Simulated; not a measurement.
# AlMgH (singlet): trial inputs and their diagnosis at distance Al1–Mg2 = 9.666 Å

2 inputs are run for AlMgH (singlet) as typed; the log has to tell whether the result can be used and what must change.

Computed with an electronic-structure code, Gaussian basis. Level: the settings change from run to run.

## Step 1: The geometry

The geometry derives from a PBE0/def2-TZVP stationary point (not a proven minimum). One bond is set to the value named and the two fragments are kept rigid. 

3 atoms, charge 0, spin multiplicity 1.

Atoms are counted from 1 here; the program's logs count them from 0.

Bond lengths: Al1–H3 1.697 Å.

## Step 2: Attempt 1

in.yaml reads:

```yaml
crystal:
  periodic: [false, false, false]
  atoms:
    - {symbol: Al, position_ang: [0.000000, -0.580310, 3.450972]}
    - {symbol: Mg, position_ang: [0.000000, -0.390545, -6.213165]}
    - {symbol: H, position_ang: [0.000000, 0.970855, 2.762194]}
basis:
  gaussian: {orbitals: cc-pVDZ}
correlation: {method: fic_mrcisd_q, electrons: outside_noble_gas, active_space: {window: {electrons: 2, orbitals: 2}}}
magnetization: {spin_polarized: true, initial_magnetization: 0}
```

On the command line:

```bash
> dft run in.yaml --threads 1 --pin off --events-out ev --progress --plain --max-ram 2393MiB
```

Log:

```text
Error: invalid value for `correlation.active_space`: it starts from restricted Hartree–Fock orbitals; set hamiltonian.xc: hf without magnetization.spin_polarized
```

It took 0.03 s on 1 thread of Intel Xeon Platinum 8488C, shared host.

What is wrong: The run was refused. An active space is asked on unrestricted orbitals. Fix: drop spin_polarized: true.

## Step 3: Attempt 2

in.yaml reads:

```yaml
crystal:
  periodic: [false, false, false]
  atoms:
    - {symbol: Al, position_ang: [0.000000, -0.090545, -6.163165]}
    - {symbol: Mg, position_ang: [0.000000, -0.390545, -6.213165]}
    - {symbol: H, position_ang: [0.000000, 0.970855, 2.762194]}
basis:
  gaussian: {orbitals: aug-cc-pVDZ}
magnetization: {spin_polarized: true, initial_magnetization: 0}
correlation: {method: ccsd, electrons: valence}
output: {forces: true}
```

The command is unchanged.

Log:

```text
Functional definition: HF
  name "HF"
  cite "Fock, Z. Phys. 61, 126 (1930) doi:10.1007/BF01340294"
  parent pbe
  exchange = exact_x
  correlation = 0
631 factors; integrals over basis functions are off by at most 1.6e-4 eV
mean field evaluation 1: about -10324.9686 eV, gradient 5.0e1 eV
mean field evaluation 2: about -10325.4371 eV, gradient 5.0e1 eV
mean field evaluation 4: about -10330.3052 eV, gradient 1.7e1 eV
mean field evaluation 8: about -10332.5098 eV, gradient 9.3e0 eV
mean field evaluation 16: about -10336.5668 eV, gradient 4.6e-5 eV
mean field evaluation 32: about -10341.4001 eV, gradient 6.7e-1 eV
mean field evaluation 64: about -10342.0555 eV, gradient 1.1e-1 eV
mean field evaluation 96: about -10330.4085 eV, gradient 1.2e1 eV
mean field evaluation 128: about -10330.6505 eV, gradient 1.3e1 eV
mean field evaluation 160: about -10342.0579 eV, gradient 3.4e-2 eV
mean field evaluation 192: about -10342.0579 eV, gradient 9.1e-4 eV
mean field evaluation 224: about -10335.9200 eV, gradient 1.9e-1 eV
mean field evaluation 256: about -10334.9367 eV, gradient 3.9e-2 eV
mean field evaluation 288: about -10334.9386 eV, gradient 6.5e-4 eV
mean field evaluation 320: about -10334.7743 eV, gradient 8.6e-4 eV
mean field evaluation 352: about -10329.4203 eV, gradient 4.4e-1 eV
mean field evaluation 384: about -10329.0168 eV, gradient 1.0e-4 eV
mean field evaluation 416: about -10330.7672 eV, gradient 5.8e-1 eV
a density is far from that of the atoms, so the factors are made again for it
699 factors; integrals over basis functions are off by at most 1.6e-4 eV
mean field evaluation 448: about -10332.5129 eV, gradient 9.3e0 eV
mean field evaluation 480: about -10331.8695 eV, gradient 9.4e0 eV
mean field evaluation 512: about -10336.1372 eV, gradient 1.3e1 eV
mean field evaluation 544: about -10326.6966 eV, gradient 4.4e1 eV
mean field evaluation 576: about -10331.4836 eV, gradient 3.5e-1 eV
mean field evaluation 608: about -10323.9988 eV, gradient 4.6e1 eV
mean field evaluation 640: about -10335.7333 eV, gradient 2.1e-1 eV
mean field evaluation 672: about -10330.5726 eV, gradient 3.8e-1 eV
mean field evaluation 704: about -10334.9376 eV, gradient 8.4e-2 eV
mean field evaluation 736: about -10334.7900 eV, gradient 1.0e-1 eV
mean field evaluation 768: about -10330.1851 eV, gradient 8.0e-1 eV
mean field evaluation 800: about -10328.9939 eV, gradient 1.2e0 eV
mean field evaluation 832: about -10330.8125 eV, gradient 6.1e-1 eV
mean field evaluation 864: about -10330.7962 eV, gradient 2.6e-4 eV
mean field -10342.05827226 eV, -380.0636314068 hartree, gradient 1.8e-6 eV, S^2 1.010098; 9 other end points of the search recorded, 0 dependent functions left out
determinant -10342.05827226 eV, -380.0636314068 hartree, with singles and doubles -10343.79958317 eV, -380.1276234023 hartree
determinant -10336.56836154 eV, -379.8618809088 hartree, with singles and doubles -10342.25989002 eV, -380.0710407227 hartree
determinant -10336.56712188 eV, -379.8618353523 hartree, with singles and doubles -10342.26076783 eV, -380.0710729817 hartree
6 core orbitals not correlated: weight in the atoms' cores, before any rotation towards them, 0.836 or more for the frozen orbitals, at most 0.246 for the correlated occupied ones
reference -10342.05827226 eV, -380.0636314068 hartree; 7, 7 occupied and 50, 50 virtual orbitals, 699 factors
second order -1.49067578 eV of doubles, -0.00000000 eV of singles
cycle   1  -1.74782870 eV  change   -1.4e-1 eV  update   9.1e-3
cycle   2  -1.75159348 eV  change   -3.8e-3 eV  update   1.9e-3
cycle   3  -1.75241729 eV  change   -8.2e-4 eV  update   4.6e-4
cycle   4  -1.75254245 eV  change   -1.3e-4 eV  update   1.1e-4
cycle   5  -1.75255131 eV  change   -8.9e-6 eV  update   2.3e-5
cycle   6  -1.75255235 eV  change   -1.0e-6 eV  update   6.0e-6
cycle   7  -1.75255256 eV  change   -2.0e-7 eV  update   1.8e-6
the calculation of the forces begins
Total energy: -10343.81082482 eV, -380.1280365253 hartree
Atom 0 at     0.000000    -0.090545    -6.163165 Å, force    -0.000000 12463.549424  2077.333630 eV/Å
Atom 1 at     0.000000    -0.390545    -6.213165 Å, force     0.000000 -12463.550089 -2077.321401 eV/Å
Atom 2 at     0.000000     0.970855     2.762194 Å, force    -0.000000     0.000665    -0.012229 eV/Å
Dipole moment:    -0.000000    -0.122106    -0.020578 e Å
```

It took 18 s on 1 thread of Intel Xeon Platinum 8488C, shared host; peak memory 0.3 GiB.

**Diagnosis.** The run converged, which proves nothing about the input. One atom lies on top of another. The shortest distance is 0.30 Å, against 1.70 Å in the geometry of step 1. Its energy belongs to another geometry. Cure: restore its position.

## Step 4: How the runs ended

| attempt | level | ended | cause | time |
| --- | --- | --- | --- | --- |
| 1 | MRCISD+Q(2,2)/cc-pVDZ | refused | an active space is asked on unrestricted orbitals | 0.03 s |
| 2 | CCSD on UHF/aug-cc-pVDZ | converged | one atom lies on top of another | 18 s |

1 refused, 1 converged. The input that converges on a wrong geometry or spin is the dangerous one: no error points at it, so geometry and ⟨S²⟩ have to be checked.
